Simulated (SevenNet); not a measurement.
## Rock-salt SrTe

All values below come from the machine-learned potential SevenNet-l3i5 (trained on PBE and PBE+U data).

Cell: relaxed at this level.

```json
{
 "lattice_parameter_a": "6.718 Å",
 "equilibrium_volume_per_atom": "37.90 Å³/atom"
}
```

Measured, for comparison: lattice constant a 6.659 Å (temperature not stated, no zero-point or thermal correction, our sources range from 6.640 to 6.659; as tabulated in Roshan et al. (2021), arXiv:2110.13857); equilibrium volume per atom 36.91 Å³/atom (temperature not stated, no zero-point or thermal correction; as tabulated in Roshan et al. (2021), arXiv:2110.13857). Computed (rounded) less measured: lattice constant a +0.9 % (+0.9 % to +1.2 % over the range), equilibrium volume per atom +2.7 %.

A machine-learned potential is trained on density-functional data: it inherits that level's misses and adds fitting errors of its own.
